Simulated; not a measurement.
Rock-salt BaO was calculated with r²SCAN0 (plane waves, PAW).

Run with plane-wave cutoff 600 eV, 8×8×8 k mesh, finite displacements, scalar-relativistic PAW data made under PBE.

Computed at the level's own relaxed cell.

Space group Fm-3m (No. 225); a = b = c = 5.5200 Å, α = β = γ = 90.00°

```tsv
atom	site	symmetry	x	y	z
Ba	4a	m-3m	0.0000	0.0000	0.0000
O	4b	m-3m	0.5000	0.5000	0.5000
```
(The calculation used a cell of 2 atoms; values per cell refer to that cell.)

Harmonic phonon frequencies (cm⁻¹; i marks an imaginary mode; at Γ without the LO shift):

```tsv
q point	frequencies
Γ	0 0 0 119 119 119
X	?
L	?
```

**Question.** Complete the blanks.

**Answer.** 
- X, frequencies: 83 83 130 141 141 201
- L, frequencies: 62 62 164 222 222 401

Measured, for comparison: zone-centre TO phonon frequency 146 cm⁻¹ (temperature not stated, not corrected to a static lattice; as tabulated in Roshan et al. (2021), arXiv:2110.13857). Computed (rounded) less measured: zone-centre TO phonon frequency -18 %.

No imaginary mode appears at these points.

The program is an electronic-structure code.
